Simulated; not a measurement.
# SiO+ (doublet): correlated methods under varied settings

What do other methods and options give for SiO+ (doublet) at this geometry, and how long do they take?

Program: an electronic-structure code, Gaussian basis. Level of theory: the settings change from run to run. These are calculated values, not measurements.

9 further runs of the same task are left out: 5 that didn't finish, 4 set aside as unsound or not needed.

## Step 1: What is computed

The geometry is a PBE0/def2-TZVP stationary point (not a proven minimum) of the parent state, kept for this charge and spin.

2 atoms, charge 1, spin multiplicity 2.

Atoms are counted from 1 here; the program's logs count them from 0.

Bond lengths: Si1–O2 1.714 Å.

## Step 2: CCSDT(Q) on ROHF/6-31G

Input file in.yaml:

```yaml
crystal:
  periodic: [false, false, false]
  atoms:
    - {symbol: Si, position_ang: [0.000000, 0.000000, 0.000000]}
    - {symbol: O, position_ang: [0.000000, 0.000000, 1.713500]}
basis:
  gaussian: {orbitals: 6-31G}
total_charge: 1
magnetization: {spin_polarized: false, initial_magnetization: 1}
correlation: {method: ccsdt_q, electrons: outside_noble_gas}
scf: {omitted_lower_state_checks: [cluster_reference]}
output: {forces: true}
```

The run is started by

```bash
> dft run in.yaml --threads 1 --pin off --events-out ev --progress --plain --max-ram 2393MiB
```

Output:

```text
Functional definition: HF
  name "HF"
  cite "Fock, Z. Phys. 61, 126 (1930) doi:10.1007/BF01340294"
  parent pbe
  exchange = exact_x
  correlation = 0
these checks for a lower state are left out or cut short: cluster_reference
393 factors; integrals over basis functions are off by at most 3.4e-8 eV
mean field evaluation 1: about -9867.0938 eV, gradient 8.1e1 eV
mean field evaluation 2: about -9867.1781 eV, gradient 8.0e1 eV
mean field evaluation 4: about -9883.1465 eV, gradient 2.5e1 eV
mean field evaluation 8: about -9886.5999 eV, gradient 1.6e0 eV
mean field evaluation 16: about -9886.6664 eV, gradient 4.7e-4 eV
mean field evaluation 32: about -9887.6248 eV, gradient 3.5e-2 eV
mean field evaluation 64: about -9887.6248 eV, gradient 9.0e-5 eV
mean field evaluation 96: about -9881.4217 eV, gradient 1.4e-6 eV
mean field evaluation 128: about -9886.6664 eV, gradient 1.1e-2 eV
mean field evaluation 160: about -9868.9524 eV, gradient 9.3e0 eV
mean field evaluation 192: about -9872.5578 eV, gradient 1.2e1 eV
mean field evaluation 224: about -9886.6664 eV, gradient 4.6e-5 eV
mean field -9887.62480476 eV, -363.3635095021 hartree, gradient 7.4e-6 eV, S^2 0.750000; 13 other end points of the search recorded, 0 dependent functions left out
6 core orbitals not correlated: weight in the atoms' cores, before any rotation towards them, 1.000 or more for the frozen orbitals, at most 0.000 for the correlated occupied ones
reference -9887.62480476 eV, -363.3635095021 hartree; 5, 4 occupied and 11, 12 virtual orbitals, 393 factors
second order -3.48844979 eV of doubles, -0.01368695 eV of singles
cycle   1  -3.65009708 eV  change   -1.5e-1 eV  update   1.1e-1
cycle   2  -3.90353834 eV  change   -2.5e-1 eV  update   6.6e-2
cycle   3  -4.10376739 eV  change   -2.0e-1 eV  update   3.3e-2
cycle   4  -4.11436115 eV  change   -1.1e-2 eV  update   1.1e-2
cycle   5  -4.11346124 eV  change    9.0e-4 eV  update   7.5e-3
cycle   6  -4.11874248 eV  change   -5.3e-3 eV  update   3.3e-3
cycle   7  -4.12308005 eV  change   -4.3e-3 eV  update   2.2e-3
cycle   8  -4.12232628 eV  change    7.5e-4 eV  update   1.4e-3
cycle   9  -4.12298035 eV  change   -6.5e-4 eV  update   7.7e-4
cycle  10  -4.12386241 eV  change   -8.8e-4 eV  update   3.6e-4
cycle  11  -4.12391611 eV  change   -5.4e-5 eV  update   1.9e-4
cycle  12  -4.12401361 eV  change   -9.7e-5 eV  update   1.0e-4
cycle  13  -4.12398817 eV  change    2.5e-5 eV  update   5.8e-5
cycle  14  -4.12393100 eV  change    5.7e-5 eV  update   2.6e-5
cycle  15  -4.12392347 eV  change    7.5e-6 eV  update   1.6e-5
cycle  16  -4.12393083 eV  change   -7.4e-6 eV  update   1.0e-5
cycle  17  -4.12393809 eV  change   -7.3e-6 eV  update   5.0e-6
cycle  18  -4.12394183 eV  change   -3.7e-6 eV  update   2.6e-6
cycle  19  -4.12394148 eV  change    3.4e-7 eV  update   1.5e-6
cycle  20  -4.12394019 eV  change    1.3e-6 eV  update   9.0e-7
cycle  21  -4.12394083 eV  change   -6.3e-7 eV  update   6.2e-7
cycle  22  -4.12394154 eV  change   -7.1e-7 eV  update   4.4e-7
cycle  23  -4.12394206 eV  change   -5.2e-7 eV  update   2.7e-7
perturbative correction -0.01201476 eV, -0.0004415343 hartree
the calculation of the forces begins
Total energy: -9891.76076158 eV, -363.5155031119 hartree
Atom 0 at     0.000000     0.000000     0.000000 Å, force     0.000000    -0.000000    -2.216370 eV/Å
Atom 1 at     0.000000     0.000000     1.713500 Å, force     0.000000     0.000000     2.216370 eV/Å
Dipole moment:     0.000000    -0.000000    -0.759117 e Å
Checks for a lower state left out: cluster_reference
```

It took 7 s on 1 thread of Intel Xeon 6975P-C, shared host.

From the report: correlation -4.1360 eV; T1 0.032; largest double amplitude 0.08.

## Step 3: MRCISD+Q(9,6)/6-31G

Input file in.yaml:

```yaml
crystal:
  periodic: [false, false, false]
  atoms:
    - {symbol: Si, position_ang: [0.000000, 0.000000, 0.000000]}
    - {symbol: O, position_ang: [0.000000, 0.000000, 1.713500]}
basis:
  gaussian: {orbitals: 6-31G}
total_charge: 1
magnetization: {spin_polarized: false, initial_magnetization: 1}
correlation: {method: fic_mrcisd_q, electrons: outside_noble_gas, active_space: {window: {electrons: 9, orbitals: 6}, states: [{multiplicity: 2, weights: [0.5, 1, 1, 1]}, {multiplicity: 4, weights: [1]}]}}
accuracy: high
scf: {lower_state_search: off}
```

Launched as before.

Output:

```text
Functional definition: HF
  name "HF"
  cite "Fock, Z. Phys. 61, 126 (1930) doi:10.1007/BF01340294"
  parent pbe
  exchange = exact_x
  correlation = 0
these checks for a lower state are left out or cut short: stability, starts, cluster_reference, orbital_swaps, neighbouring_geometries, increment
406 factors; integrals over basis functions are off by at most 3.1e-9 eV
mean field evaluation 1: about -9867.0896 eV, gradient 8.1e1 eV
mean field evaluation 2: about -9867.1750 eV, gradient 8.0e1 eV
mean field evaluation 4: about -9883.1452 eV, gradient 2.5e1 eV
mean field evaluation 8: about -9886.5987 eV, gradient 1.6e0 eV
mean field evaluation 16: about -9886.6664 eV, gradient 5.7e-4 eV
mean field -9886.66640463 eV, -363.3282889470 hartree, gradient 2.6e-8 eV, S^2 0.750000; 0 other end points of the search recorded, 0 dependent functions left out
reference -9886.66640463 eV, -363.3282889470 hartree; 11, 10 occupied and 11, 12 virtual orbitals, 406 factors
state -9888.00358684 eV, -363.3774294868 hartree
state -9887.95011264 eV, -363.3754643463 hartree
state -9887.47231151 eV, -363.3579054784 hartree
state -9884.50880856 eV, -363.2489987540 hartree
contracted CI cycle   1: correlation 0.00000000 eV, 0.0000000000 hartree, residual 1.61e1 eV
contracted CI cycle   2: correlation -3.20878535 eV, -0.1179206865 hartree, residual 2.91e0 eV
contracted CI cycle   3: correlation -3.41582035 eV, -0.1255290825 hartree, residual 1.18e0 eV
contracted CI cycle   4: correlation -3.44203235 eV, -0.1264923559 hartree, residual 3.41e-1 eV
contracted CI cycle   5: correlation -3.44501495 eV, -0.1266019641 hartree, residual 1.32e-1 eV
contracted CI cycle   6: correlation -3.44539928 eV, -0.1266160880 hartree, residual 4.87e-2 eV
contracted CI cycle   7: correlation -3.44545506 eV, -0.1266181381 hartree, residual 1.65e-2 eV
contracted CI cycle   8: correlation -3.44546063 eV, -0.1266183427 hartree, residual 5.15e-3 eV
contracted CI cycle   9: correlation -3.44546111 eV, -0.1266183602 hartree, residual 1.75e-3 eV
contracted CI cycle  10: correlation -3.44546116 eV, -0.1266183622 hartree, residual 5.56e-4 eV
contracted CI cycle  11: correlation -3.44546117 eV, -0.1266183625 hartree, residual 1.74e-4 eV
contracted CI cycle  12: correlation -3.44546117 eV, -0.1266183625 hartree, residual 4.94e-5 eV
contracted CI cycle  13: correlation -3.44546117 eV, -0.1266183625 hartree, residual 1.42e-5 eV
contracted CI cycle  14: correlation -3.44546117 eV, -0.1266183625 hartree, residual 3.75e-6 eV
contracted CI cycle  15: correlation -3.44546117 eV, -0.1266183625 hartree, residual 1.05e-6 eV
contracted CI cycle  16: correlation -3.44546117 eV, -0.1266183625 hartree, residual 3.13e-7 eV
state -9888.00358684 eV, -363.3774294868 hartree; corrected -9891.71962406 eV, -363.5139913358 hartree
contracted CI cycle   1: correlation 0.00000000 eV, 0.0000000000 hartree, residual 1.63e1 eV
contracted CI cycle   2: correlation -3.22285109 eV, -0.1184375931 hartree, residual 3.08e0 eV
contracted CI cycle   3: correlation -3.42314432 eV, -0.1257982336 hartree, residual 1.02e0 eV
contracted CI cycle   4: correlation -3.44325159 eV, -0.1265371620 hartree, residual 2.70e-1 eV
contracted CI cycle   5: correlation -3.44483903 eV, -0.1265954994 hartree, residual 8.12e-2 eV
contracted CI cycle   6: correlation -3.44497926 eV, -0.1266006527 hartree, residual 2.49e-2 eV
contracted CI cycle   7: correlation -3.44499282 eV, -0.1266011509 hartree, residual 7.91e-3 eV
contracted CI cycle   8: correlation -3.44499413 eV, -0.1266011993 hartree, residual 2.22e-3 eV
contracted CI cycle   9: correlation -3.44499424 eV, -0.1266012034 hartree, residual 6.96e-4 eV
contracted CI cycle  10: correlation -3.44499425 eV, -0.1266012037 hartree, residual 1.94e-4 eV
contracted CI cycle  11: correlation -3.44499425 eV, -0.1266012038 hartree, residual 5.30e-5 eV
contracted CI cycle  12: correlation -3.44499425 eV, -0.1266012038 hartree, residual 1.42e-5 eV
contracted CI cycle  13: correlation -3.44499425 eV, -0.1266012038 hartree, residual 4.59e-6 eV
contracted CI cycle  14: correlation -3.44499425 eV, -0.1266012038 hartree, residual 1.45e-6 eV
state -9887.95011264 eV, -363.3754643463 hartree; corrected -9891.61594772 eV, -363.5101813005 hartree
contracted CI cycle   1: correlation 0.00000000 eV, 0.0000000000 hartree, residual 1.66e1 eV
contracted CI cycle   2: correlation -3.42262838 eV, -0.1257792730 hartree, residual 4.04e0 eV
contracted CI cycle   3: correlation -3.70941270 eV, -0.1363184025 hartree, residual 1.61e0 eV
contracted CI cycle   4: correlation -3.76098629 eV, -0.1382136967 hartree, residual 5.98e-1 eV
contracted CI cycle   5: correlation -3.76815448 eV, -0.1384771228 hartree, residual 2.03e-1 eV
contracted CI cycle   6: correlation -3.76920926 eV, -0.1385158853 hartree, residual 6.76e-2 eV
contracted CI cycle   7: correlation -3.76930910 eV, -0.1385195545 hartree, residual 1.92e-2 eV
contracted CI cycle   8: correlation -3.76931679 eV, -0.1385198372 hartree, residual 5.62e-3 eV
contracted CI cycle   9: correlation -3.76931742 eV, -0.1385198603 hartree, residual 1.77e-3 eV
contracted CI cycle  10: correlation -3.76931748 eV, -0.1385198625 hartree, residual 4.23e-4 eV
contracted CI cycle  11: correlation -3.76931748 eV, -0.1385198626 hartree, residual 1.33e-4 eV
contracted CI cycle  12: correlation -3.76931748 eV, -0.1385198626 hartree, residual 4.28e-5 eV
contracted CI cycle  13: correlation -3.76931749 eV, -0.1385198626 hartree, residual 1.37e-5 eV
contracted CI cycle  14: correlation -3.76931749 eV, -0.1385198626 hartree, residual 4.54e-6 eV
contracted CI cycle  15: correlation -3.76931749 eV, -0.1385198626 hartree, residual 1.34e-6 eV
contracted CI cycle  16: correlation -3.76931749 eV, -0.1385198626 hartree, residual 4.16e-7 eV
contracted CI cycle  17: correlation -3.76931749 eV, -0.1385198626 hartree, residual 1.10e-7 eV
state -9887.47231151 eV, -363.3579054784 hartree; corrected -9891.60749427 eV, -363.5098706419 hartree
contracted CI cycle   1: correlation 0.00000000 eV, 0.0000000000 hartree, residual 1.61e1 eV
contracted CI cycle   2: correlation -3.22474382 eV, -0.1185071495 hartree, residual 3.14e0 eV
contracted CI cycle   3: correlation -3.45601870 eV, -0.1270063448 hartree, residual 1.57e0 eV
contracted CI cycle   4: correlation -3.50676969 eV, -0.1288714093 hartree, residual 7.12e-1 eV
contracted CI cycle   5: correlation -3.51772203 eV, -0.1292739000 hartree, residual 2.99e-1 eV
contracted CI cycle   6: correlation -3.51991344 eV, -0.1293544329 hartree, residual 9.56e-2 eV
contracted CI cycle   7: correlation -3.52012813 eV, -0.1293623228 hartree, residual 3.08e-2 eV
contracted CI cycle   8: correlation -3.52014959 eV, -0.1293631114 hartree, residual 1.00e-2 eV
contracted CI cycle   9: correlation -3.52015181 eV, -0.1293631930 hartree, residual 3.08e-3 eV
contracted CI cycle  10: correlation -3.52015203 eV, -0.1293632009 hartree, residual 1.07e-3 eV
contracted CI cycle  11: correlation -3.52015205 eV, -0.1293632017 hartree, residual 4.45e-4 eV
contracted CI cycle  12: correlation -3.52015205 eV, -0.1293632019 hartree, residual 1.51e-4 eV
contracted CI cycle  13: correlation -3.52015205 eV, -0.1293632019 hartree, residual 5.30e-5 eV
contracted CI cycle  14: correlation -3.52015205 eV, -0.1293632019 hartree, residual 1.77e-5 eV
contracted CI cycle  15: correlation -3.52015205 eV, -0.1293632019 hartree, residual 5.26e-6 eV
contracted CI cycle  16: correlation -3.52015205 eV, -0.1293632019 hartree, residual 1.71e-6 eV
contracted CI cycle  17: correlation -3.52015205 eV, -0.1293632019 hartree, residual 4.88e-7 eV
state -9884.50880856 eV, -363.2489987540 hartree; corrected -9888.43720501 eV, -363.3933646607 hartree
state -9884.68341931 eV, -363.2554155805 hartree
contracted CI cycle   1: correlation 0.00000000 eV, 0.0000000000 hartree, residual 1.60e1 eV
contracted CI cycle   2: correlation -3.12327501 eV, -0.1147782397 hartree, residual 2.94e0 eV
contracted CI cycle   3: correlation -3.32301201 eV, -0.1221184390 hartree, residual 1.15e0 eV
contracted CI cycle   4: correlation -3.35014723 eV, -0.1231156400 hartree, residual 3.68e-1 eV
contracted CI cycle   5: correlation -3.35477997 eV, -0.1232858900 hartree, residual 1.73e-1 eV
contracted CI cycle   6: correlation -3.35567501 eV, -0.1233187820 hartree, residual 7.57e-2 eV
contracted CI cycle   7: correlation -3.35583871 eV, -0.1233247978 hartree, residual 3.42e-2 eV
contracted CI cycle   8: correlation -3.35587541 eV, -0.1233261467 hartree, residual 1.43e-2 eV
contracted CI cycle   9: correlation -3.35588078 eV, -0.1233263440 hartree, residual 4.70e-3 eV
contracted CI cycle  10: correlation -3.35588128 eV, -0.1233263622 hartree, residual 1.70e-3 eV
contracted CI cycle  11: correlation -3.35588133 eV, -0.1233263642 hartree, residual 4.31e-4 eV
contracted CI cycle  12: correlation -3.35588133 eV, -0.1233263644 hartree, residual 1.06e-4 eV
contracted CI cycle  13: correlation -3.35588134 eV, -0.1233263644 hartree, residual 3.16e-5 eV
contracted CI cycle  14: correlation -3.35588134 eV, -0.1233263644 hartree, residual 7.96e-6 eV
contracted CI cycle  15: correlation -3.35588134 eV, -0.1233263644 hartree, residual 2.04e-6 eV
contracted CI cycle  16: correlation -3.35588134 eV, -0.1233263644 hartree, residual 5.41e-7 eV
state -9884.68341931 eV, -363.2554155805 hartree; corrected -9888.30048176 eV, -363.3883401740 hartree
Total energy: -9890.18243129 eV, -363.4575005433 hartree
Checks for a lower state left out: stability, starts, cluster_reference, orbital_swaps, neighbouring_geometries, increment
```

It took 0.84 s on 1 thread of Intel Xeon 6975P-C, shared host.

From the report: 28 determinants; active occupations (of the averaged states) 2.00, 1.84, 1.78, 1.50, 1.47, 0.41.

(Part 1 of 2 ends here.)
